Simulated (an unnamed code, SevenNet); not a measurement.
**Ladder of methods for the TO(Γ) frequency of rock-salt NbC**

Reference value: 557 cm⁻¹ (measured, temperature not stated, no zero-point or thermal correction, Gamma LTO (metal, TO = LO); as tabulated in Savrasov (1996), arXiv:cond-mat/9604125).

### Question
What do SevenNet-0, SevenNet-l3i5, LDA, PBE, PBEsol give, and how far is each from the reference?

### Answer

| level (code) | value (cm⁻¹) | cell (Å³/atom) | difference (%) |
|---|---|---|---|
| SevenNet-0 (SevenNet) | 382 | 11.43 | -31 |
| SevenNet-l3i5 (SevenNet) | 456 | 11.43 | -18.1 |
| LDA (unnamed code) | 551 | 10.85 | -1.1 |
| PBE (unnamed code) | 517 | 11.28 | -7.2 |
| PBEsol (unnamed code) | 542 | 11.01 | -2.7 |

Nearest, and too close to rank with a margin of 3.0 % (twice that across the reference) picked here for doubts on the reference and the settings, and for temperature and zero-point motion: LDA (-1.1 %), PBEsol (-2.7 %). SevenNet-0 (-31 %) misses by most. Within 5 %: LDA, PBEsol.

The measured value isn't corrected to a static lattice, so vibrations enter the comparison.  Each level is taken at its own relaxed cell. Cutoffs differ between the levels. The unnamed code's density-functional and Hartree–Fock values are scalar-relativistic unless marked +SOC, with PAW data made under PBE.

Machine-learned potentials (SevenNet-0, SevenNet-l3i5) are trained on DFT data, which may include these solids.

Differences are worked out from the printed values.

The unnamed code is a program for electronic structure.
